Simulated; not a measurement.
# AlH (triplet): correlated methods under varied settings

Aim: run AlH (triplet) at one geometry under a spread of methods and options, and see what each costs and gives.

Program: an electronic-structure code, Gaussian basis. Level of theory: the settings change from run to run. These are calculated values, not measurements.

16 further runs of the same task are left out: 3 for a known fault of the program, 4 that didn't finish, 9 set aside as unsound or not needed.

## 1. What is computed

The geometry is a PBE0/def2-TZVPD stationary point (not a proven minimum) of the parent state, kept for this charge and spin.

2 atoms, charge 0, spin multiplicity 3.

Atoms are counted from 1 here; the program's logs count them from 0.

Bond lengths: Al1–H2 1.706 Å.

## 2. CCSDT on ROHF/6-31G

in.yaml

```yaml
crystal:
  periodic: [false, false, false]
  atoms:
    - {symbol: Al, position_ang: [0.000000, 0.000000, 0.000000]}
    - {symbol: H, position_ang: [0.000000, 0.000000, 1.706067]}
basis:
  gaussian: {orbitals: 6-31G}
magnetization: {spin_polarized: false, initial_magnetization: 2}
correlation: {method: ccsdt, electrons: valence}
```

Command:

```console
$ dft run in.yaml --threads 1 --pin off --events-out ev --progress --plain --max-ram 2393MiB
```

Standard output, cut to the lines that bear on the results:

```text
Functional definition: HF
  name "HF"
  cite "Fock, Z. Phys. 61, 126 (1930) doi:10.1007/BF01340294"
  parent pbe
[...]
286 factors; integrals over basis functions are off by at most 1.0e-7 eV
[...]
mean field -6595.54254260 eV, -242.3817178211 hartree, gradient 2.2e-6 eV, S^2 2.000000; 2 other end points of the search recorded, 0 dependent functions left out
[...]
5 core orbitals not correlated: weight in the atoms' cores, before any rotation towards them, 1.000 or more for the frozen orbitals, at most 0.000 for the correlated occupied ones
reference -6595.54254260 eV, -242.3817178211 hartree; 3, 1 occupied and 7, 9 virtual orbitals, 286 factors
second order -0.50405815 eV of doubles, -0.00992429 eV of singles
cycle   1  -0.68923789 eV  change   -1.7e-1 eV  update   4.8e-2
[...]
cycle  12  -0.85907243 eV  change   -2.0e-7 eV  update   2.7e-7
Total energy: -6596.40161502 eV, -242.4132881505 hartree
```

Run time: 1.7 s. Hardware: 1 thread of Intel Xeon at 2.50GHz, shared host.

From the report: correlation -0.8591 eV; T1 0.034; largest double amplitude 0.08.

## 3. HF/6-31G*

in.yaml

```yaml
crystal:
  periodic: [false, false, false]
  atoms:
    - {symbol: Al, position_ang: [0.000000, 0.000000, 0.000000]}
    - {symbol: H, position_ang: [0.000000, 0.000000, 1.706067]}
basis:
  gaussian: {orbitals: "6-31G*"}
magnetization: {spin_polarized: true, initial_magnetization: 2}
hamiltonian: {xc: hf}
output: {orbitals: {seedname: orbitals}}
```

Same command.

Standard output:

```text
Functional definition: HF
  name "HF"
  cite "Fock, Z. Phys. 61, 126 (1930) doi:10.1007/BF01340294"
  parent pbe
  exchange = exact_x
  correlation = 0
197 factors; integrals over basis functions are off by at most 7.7e-4 eV
mean field evaluation 1: about -6595.2339 eV, gradient 4.7e0 eV
mean field evaluation 2: about -6595.2355 eV, gradient 4.7e0 eV
mean field evaluation 4: about -6595.7708 eV, gradient 8.3e-1 eV
mean field evaluation 8: about -6595.8149 eV, gradient 8.8e-4 eV
mean field evaluation 16: about -6595.8148 eV, gradient 4.1e-5 eV
mean field -6595.81476151 eV, -242.3917216816 hartree, gradient 4.1e-5 eV, S^2 2.010301; 0 other end points of the search recorded, 0 dependent functions left out
reference -6595.81476151 eV, -242.3917216816 hartree; 8, 6 occupied and 13, 15 virtual orbitals, 197 factors
Total energy: -6595.81476151 eV, -242.3917216816 hartree
```

Run time: 0.47 s. Hardware: 1 thread of Intel Xeon at 2.50GHz, shared host.

From the report: ⟨S²⟩ of the determinant 2.010 (pure triplet: 2.00).

## 4. CISDTQ/6-31G

in.yaml

```yaml
crystal:
  periodic: [false, false, false]
  atoms:
    - {symbol: Al, position_ang: [0.000000, 0.000000, 0.000000]}
    - {symbol: H, position_ang: [0.000000, 0.000000, 1.706067]}
basis:
  gaussian: {orbitals: 6-31G}
magnetization: {spin_polarized: false, initial_magnetization: 2}
correlation: {active_space: {ras: {orbitals: [1, 2, 7], electrons: 4, max_holes: 4, max_particles: 4}, fixed_orbitals: true}}
accuracy: high
output: {forces: true}
```

The command is unchanged.

Standard output, cut to the lines that bear on the results:

```text
Functional definition: HF
  name "HF"
  cite "Fock, Z. Phys. 61, 126 (1930) doi:10.1007/BF01340294"
  parent pbe
[...]
291 factors; integrals over basis functions are off by at most 2.9e-9 eV
[...]
mean field -6595.54254260 eV, -242.3817178213 hartree, gradient 5.5e-8 eV, S^2 2.000000; 2 other end points of the search recorded, 0 dependent functions left out
reference -6595.54254260 eV, -242.3817178213 hartree; 8, 6 occupied and 7, 9 virtual orbitals, 291 factors
state -6596.40170829 eV, -242.4132915779 hartree
[...]
Total energy: -6596.40170829 eV, -242.4132915779 hartree
Atom 0 at     0.000000     0.000000     0.000000 Å, force     0.000000    -0.000000     0.455263 eV/Å
Atom 1 at     0.000000     0.000000     1.706067 Å, force    -0.000000     0.000000    -0.455263 eV/Å
Dipole moment:    -0.000000     0.000000    -0.162767 e Å
```

Wall time 1.1 s (1 thread of Intel Xeon at 2.50GHz, shared host).

From the report: 504 determinants.

## 5. BCCD/def2-SVP

in.yaml

```yaml
crystal:
  periodic: [false, false, false]
  atoms:
    - {symbol: Al, position_ang: [0.000000, 0.000000, 0.000000]}
    - {symbol: H, position_ang: [0.000000, 0.000000, 1.706067]}
basis:
  gaussian: {orbitals: def2-SVP}
magnetization: {spin_polarized: true, initial_magnetization: 2}
hamiltonian: {xc: {name: PBE0}}
correlation: {method: bccd, electrons: outside_noble_gas}
```

Launched as before.

Standard output, cut to the lines that bear on the results:

```text
Functional definition: PBE0
  name "PBE0"
  cite "Adamo & Barone, J. Chem. Phys. 110, 6158 (1999) doi:10.1063/1.478522"
  cite "Perdew, Burke & Ernzerhof, Phys. Rev. Lett. 77, 3865 (1996) doi:10.1103/PhysRevLett.77.3865"
  parent pbe
[...]
211 factors; integrals over basis functions are off by at most 1.6e-3 eV
[...]
mean field -6604.52599219 eV, -242.7118535045 hartree, gradient 6.7e-6 eV, S^2 2.004458; 3 other end points of the search recorded, 0 dependent functions left out
5 core orbitals not correlated: weight in the atoms' cores, before any rotation towards them, 1.000 or more for the frozen orbitals, at most 0.000 for the correlated occupied ones
reference -6593.89597104 eV, -242.3212074326 hartree; 3, 1 occupied and 15, 17 virtual orbitals, 211 factors
second order -1.00095712 eV of doubles, -0.06368911 eV of singles
cycle   1  -1.28584075 eV  change   -2.2e-1 eV  update   4.3e-2
[...]
cycle  10  -1.39509682 eV  change   -5.9e-7 eV  update   3.7e-6
Total energy: -6595.29106787 eV, -242.3724762953 hartree
```

It took 2.1 s on 1 thread of Intel Xeon at 2.50GHz, shared host.

From the report: ⟨S²⟩ of the determinant 2.004 (pure triplet: 2.00); correlation -1.3951 eV; largest double amplitude 0.08.

## 6. BCCD on UHF/cc-pVTZ-DK

Changes to in.yaml since step 5:

```diff
@@ -6,5 +6,6 @@
 basis:
-  gaussian: {orbitals: def2-SVP}
+  gaussian: {orbitals: cc-pVTZ-DK}
 magnetization: {spin_polarized: true, initial_magnetization: 2}
-hamiltonian: {xc: {name: PBE0}}
 correlation: {method: bccd, electrons: outside_noble_gas}
+scf: {lower_state_search: off}
+output: {forces: true}
```

Same command.

Standard output, cut to the lines that bear on the results:

```text
Functional definition: HF
  name "HF"
  cite "Fock, Z. Phys. 61, 126 (1930) doi:10.1007/BF01340294"
  parent pbe
[...]
292 factors; integrals over basis functions are off by at most 1.6e-3 eV
[...]
mean field -6608.31219366 eV, -242.8509938420 hartree, gradient 2.3e-6 eV, S^2 2.013730; 0 other end points of the search recorded, 0 dependent functions left out
5 core orbitals not correlated: weight in the atoms' cores, before any rotation towards them, 1.000 or more for the frozen orbitals, at most 0.000 for the correlated occupied ones
reference -6608.31219366 eV, -242.8509938420 hartree; 3, 1 occupied and 40, 42 virtual orbitals, 292 factors
second order -1.14323904 eV of doubles, -0.00000000 eV of singles
cycle   1  -1.39898458 eV  change   -2.6e-1 eV  update   5.3e-2
[...]
cycle  12  -1.55208668 eV  change    1.4e-6 eV  update   8.4e-7
[...]
Total energy: -6609.86428034 eV, -242.9080319754 hartree
Relativity: scalar
Atom 0 at     0.000000     0.000000     0.000000 Å, force    -0.000000    -0.000000     0.939114 eV/Å
Atom 1 at     0.000000     0.000000     1.706067 Å, force     0.000000     0.000000    -0.939114 eV/Å
Dipole moment:    -0.000000    -0.000000    -0.140752 e Å
Checks for a lower state left out: starts, cluster_reference, orbital_swaps, neighbouring_geometries, increment
```

Run time: 4.7 s. Hardware: 1 thread of Intel Xeon at 2.50GHz, shared host.

From the report: ⟨S²⟩ of the determinant 2.014 (pure triplet: 2.00); correlation -1.5521 eV; largest double amplitude 0.06.

## 7. CCSDT(Q) on ROHF/aug-cc-pVDZ

in.yaml

```yaml
crystal:
  periodic: [false, false, false]
  atoms:
    - {symbol: Al, position_ang: [0.000000, 0.000000, 0.000000]}
    - {symbol: H, position_ang: [0.000000, 0.000000, 1.706067]}
basis:
  gaussian: {orbitals: aug-cc-pVDZ}
magnetization: {spin_polarized: false, initial_magnetization: 2}
correlation: {method: ccsdt_q, electrons: outside_noble_gas, diis_vectors: 12}
```

Same command.

Standard output, cut to the lines that bear on the results:

```text
Functional definition: HF
  name "HF"
  cite "Fock, Z. Phys. 61, 126 (1930) doi:10.1007/BF01340294"
  parent pbe
[...]
593 factors; integrals over basis functions are off by at most 1.7e-7 eV
[...]
mean field -6596.22867250 eV, -242.4069326300 hartree, gradient 2.9e-6 eV, S^2 2.000000; 6 other end points of the search recorded, 0 dependent functions left out
determinant -6596.22867250 eV, -242.4069326300 hartree, with singles and doubles -6597.69400051 eV, -242.4607824411 hartree
determinant -6592.96572724 eV, -242.2870216033 hartree, with singles and doubles -6594.60229308 eV, -242.3471642888 hartree
determinant -6592.20719036 eV, -242.2591458874 hartree, with singles and doubles -6594.47007777 eV, -242.3423054657 hartree
5 core orbitals not correlated: weight in the atoms' cores, before any rotation towards them, 1.000 or more for the frozen orbitals, at most 0.000 for the correlated occupied ones
reference -6596.22867250 eV, -242.4069326300 hartree; 3, 1 occupied and 28, 30 virtual orbitals, 593 factors
second order -0.99970263 eV of doubles, -0.02407841 eV of singles
cycle   1  -1.28972550 eV  change   -2.7e-1 eV  update   5.7e-2
[...]
cycle  15  -1.52387739 eV  change    1.4e-7 eV  update   1.7e-7
perturbative correction -0.00046983 eV, -0.0000172658 hartree
Total energy: -6597.75301971 eV, -242.4629513569 hartree
```

Run time: 10 s. Hardware: 1 thread of Intel Xeon at 2.50GHz, shared host.

From the report: correlation -1.5243 eV; T1 0.048; largest double amplitude 0.05.

## 8. The runs in one table

Where basis and cores are those of an earlier FCI/aug-cc-pVDZ run (-6597.7532 eV), and the state is the same kind, the miss against it is given.

```
                           level         correlated  functions  energy (eV)  from FCI (meV)    time
             CCSDT on ROHF/6-31G            valence         15   -6596.4016                   1.7 s
                       HF/6-31G*                            21   -6595.8148                  0.47 s
                    CISDTQ/6-31G  outside noble gas         15   -6596.4017                   1.1 s
BCCD/def2-SVP (on PBE0 orbitals)  outside noble gas         23   -6595.2911                   2.1 s
          BCCD on UHF/cc-pVTZ-DK  outside noble gas         48   -6609.8643                   4.7 s
    CCSDT(Q) on ROHF/aug-cc-pVDZ  outside noble gas         36   -6597.7530             0.2    10 s
```

## 9. What came out

```
quantity                               value
    runs                                   6
quickest                   HF/6-31G*, 0.47 s
 slowest  CCSDT(Q) on ROHF/aug-cc-pVDZ, 10 s
```

In words: Total energies in different bases, with other cores or another treatment of relativity can't be set against each other. CCSDT(Q) on ROHF/aug-cc-pVDZ took 21 times as long as HF/6-31G*; the jobs differ in more than the method.
